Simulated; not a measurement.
Problem. BaTiO3 (cubic perovskite, Pm-3m) is relaxed with the unnamed program at the PBEsol level (PAW). What lattice parameters of the conventional cell result?

Solution. a = 3.970 Å.

Problem. Is it a metal or does it have a gap at this level?

Solution. A gap of 1.82 eV, indirect.

Measured, for comparison: gap (eV) 3.20 [temperature not stated; as given in Yu-ichiro Matsushita, Kazuma Nakamura, Atsushi Oshiyama, Physical Review B (2011), arXiv:1104.2769] against 1.82; a (Å) 4.001 [high temperature; as given in Yubo Zhang, Jianwei Sun, John P. Perdew et al., Physical review. B. (2017), arXiv:1702.04817] against 3.970. The calculation is for a static lattice.

This is a known high-temperature phase of the composition, computed here at zero pressure and temperature. The PBEsol relaxation kept the symmetry of its start; its stability against distortions is not shown here. No spin polarisation was allowed. Scalar-relativistic: spin–orbit coupling is off unless named, which matters more the heavier the elements.

Potentials: the later of the program's two PAW sets.
